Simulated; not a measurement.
According to DFT-PBE with PAW potentials, Cu in the fcc (Cu type) structure (Fm-3m) relaxes to a = 3.628 Å. Cu has 12 nearest neighbours from 2.57 Å (cuboctahedral).

Electronic character: metallic (no gap).

Measured, for comparison: a (Å) 3.595 [static lattice; 0 K; as given in Gábor I. Csonka, John P. Perdew, Adrienn Ruzsinszky et al., Physical Review B (2009), arXiv:0903.4037] against 3.628. The calculation is for a static lattice.

The cell was relaxed with PBE under the symmetry of its start. No spin polarisation was allowed.

Potentials: the earlier of the program's two PAW sets.
